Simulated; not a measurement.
Question: Ta (bcc (W type), Im-3m) is relaxed with plane-wave PAW r²SCAN. What lattice parameters of the conventional cell result?

Answer: a = 3.305 Å.

Measured, for comparison: a (Å) 3.299 [static lattice; 0 K; as given in Daniel Mejia-Rodriguez, S. B. Trickey, Physical review. B. (2018), arXiv:1807.09216] against 3.305. The calculation is for a static lattice.

Symmetry was held in the r²SCAN relaxation. No spin polarisation was allowed. Scalar-relativistic: spin–orbit coupling is off unless named, which matters more the heavier the elements.

Potentials: the earlier of the program's two PAW sets. The files were generated under PBE; for other functionals the program regenerates the frozen cores, and for LDA and PBEsol the local potential too.
